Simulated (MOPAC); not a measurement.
Input file for MOPAC: PM3 on CH4O (SMILES CO).

```
PM3 1SCF PRECISE CHARGE=0 THREADS=1
CH4O

C      0.66407957 1     0.27617476 1     0.22817687 1
O     -0.66549499 1     0.28879574 1     0.72999770 1
H      1.40429290 1     0.40827952 1     1.02489155 1
H      0.74869172 1     1.10872802 1    -0.46896618 1
H      0.88957495 1    -0.65115430 1    -0.30866484 1
H     -0.74764998 1    -0.41743990 1     1.38284481 1
```

Output:

```
*******************************************************************************
 **                                                                           **
 **                              MOPAC v23.2.5                                **
 **                                                                           **
 *******************************************************************************
 ** MOPAC's Digital Object Identifier: https://doi.org/10.5281/zenodo.6511958 **
 **                                                                           **
 ** Please cite the open-source release paper for use of this MOPAC version:  **
 ** J. E. Moussa and J. J. P. Stewart (2026)                                  **
 ** MOPAC: An open-source semiempirical molecular orbital program             **
 ** J. Open Source Softw., 11(119), 8025, https://doi.org/10.21105/joss.08025 **
 *******************************************************************************

                              PM3 CALCULATION RESULTS

 *******************************************************************************
 *  PM3        - The PM3 Hamiltonian to be used
 *
 *
 *
 *                 CHARGE ON SYSTEM = 0
 *
 *
 *
 *  PRECISE    - TIGHTER CRITERIA TO BE USED
 *  1SCF       - DO 1 SCF AND THEN STOP
 *  THREADS=1  - MULTI-THREADING NOT USED
 *  T=         - A TIME OF 172800.0 SECONDS REQUESTED
 *  DUMP=N     - RESTART FILE WRITTEN EVERY 7200.0 SECONDS REQUESTED
 *******************************************************************************
PM3 1SCF PRECISE CHARGE=0 THREADS=1
 CH4O

   ATOM   CHEMICAL          X               Y               Z
  NUMBER   SYMBOL      (ANGSTROMS)     (ANGSTROMS)     (ANGSTROMS)

     1       C          0.66407957  *   0.27617476  *   0.22817687  *
     2       O         -0.66549499  *   0.28879574  *   0.72999770  *
     3       H          1.40429290  *   0.40827952  *   1.02489155  *
     4       H          0.74869172  *   1.10872802  *  -0.46896618  *
     5       H          0.88957495  *  -0.65115430  *  -0.30866484  *
     6       H         -0.74764998  *  -0.41743990  *   1.38284481  *



          CARTESIAN COORDINATES

    NO.       ATOM           X           Y           Z

     1         C          0.6641      0.2762      0.2282
     2         O         -0.6655      0.2888      0.7300
     3         H          1.4043      0.4083      1.0249
     4         H          0.7487      1.1087     -0.4690
     5         H          0.8896     -0.6512     -0.3087
     6         H         -0.7476     -0.4174      1.3828

  H: (PM3): J. J. P. STEWART, J. COMP. CHEM. 10, 209 (1989).
  C: (PM3): J. J. P. STEWART, J. COMP. CHEM. 10, 209 (1989).
  O: (PM3): J. J. P. STEWART, J. COMP. CHEM. 10, 209 (1989).

           Empirical Formula: C H4 O  =     6 atoms



      MOLECULAR POINT GROUP   :   Cs


      RHF CALCULATION, NO. OF DOUBLY OCCUPIED LEVELS = 7


 -------------------------------------------------------------------------------
 PM3 1SCF PRECISE CHARGE=0 THREADS=1
 CH4O



     1SCF WAS SPECIFIED, SO BFGS WAS NOT USED
     SCF FIELD WAS ACHIEVED


                              PM3 CALCULATION
                                                       MOPAC v23.2.5 Linux




          FINAL HEAT OF FORMATION =        -51.20324 KCAL/MOL =    -214.23436 KJ/MOL


          COSMO AREA              =         66.31 SQUARE ANGSTROMS
          COSMO VOLUME            =         47.38 CUBIC ANGSTROMS

          IONIZATION POTENTIAL    =         11.196167 EV
          HOMO LUMO ENERGIES (EV) =        -11.196  3.389
          NO. OF FILLED LEVELS    =          7
          MOLECULAR WEIGHT        =         32.0420         POINT GROUP:  Cs

          MOLECULAR DIMENSIONS (Angstroms)

            Atom       Atom       Distance
            H     6    H     4     2.82797
            O     2    H     3     1.85770
            O     2    H     5     1.55261


          SCF CALCULATIONS        =          1





   ATOM   CHEMICAL          X               Y               Z
  NUMBER   SYMBOL      (ANGSTROMS)     (ANGSTROMS)     (ANGSTROMS)

     1       C          0.66407957  *   0.27617476  *   0.22817687  *
     2       O         -0.66549499  *   0.28879574  *   0.72999770  *
     3       H          1.40429290  *   0.40827952  *   1.02489155  *
     4       H          0.74869172  *   1.10872802  *  -0.46896618  *
     5       H          0.88957495  *  -0.65115430  *  -0.30866484  *
     6       H         -0.74764998  *  -0.41743990  *   1.38284481  *

                             CARTESIAN COORDINATES

   1    C        0.664079570     0.276174760     0.228176870
   2    O       -0.665494990     0.288795740     0.729997700
   3    H        1.404292900     0.408279520     1.024891550
   4    H        0.748691720     1.108728020    -0.468966180
   5    H        0.889574950    -0.651154300    -0.308664840
   6    H       -0.747649980    -0.417439900     1.382844810


           Empirical Formula: C H4 O  =     6 atoms



      MOLECULAR POINT GROUP   :   Cs


                  EIGENVALUES
 -37.64450 -26.59653 -17.77568 -15.42458 -15.36765 -12.52924 -11.19617   3.38894
   3.84263   4.21911   4.39466   5.52312


              NET ATOMIC CHARGES AND DIPOLE CONTRIBUTIONS

  ATOM NO.   TYPE          CHARGE      No. of ELECS.   s-Pop       p-Pop
    1          C           0.070394        3.9296     1.12552     2.80408
    2          O          -0.313162        6.3132     1.81607     4.49709
    3          H           0.009164        0.9908     0.99084
    4          H           0.041192        0.9588     0.95881
    5          H           0.009615        0.9904     0.99038
    6          H           0.182798        0.8172     0.81720
 DIPOLE           X         Y         Z       TOTAL
 POINT-CHG.     0.820    -0.500     0.131     0.970
 HYBRID         0.275    -0.469     0.306     0.624
 SUM            1.095    -0.969     0.437     1.526


          ATOMIC ORBITAL ELECTRON POPULATIONS

     Atom    s        px        py        pz
    1  C   1.12552   0.85172   0.98888   0.96348
    2  O   1.81607   1.28771   1.59110   1.61828
    3  H   0.99084
    4  H   0.95881
    5  H   0.99038
    6  H   0.81720

 **********************
 *                    *
 * JOB ENDED NORMALLY *
 *                    *
 **********************




 == MOPAC DONE ==
```

The run finished.

Cost: about 0.03 core-seconds (a rough figure).
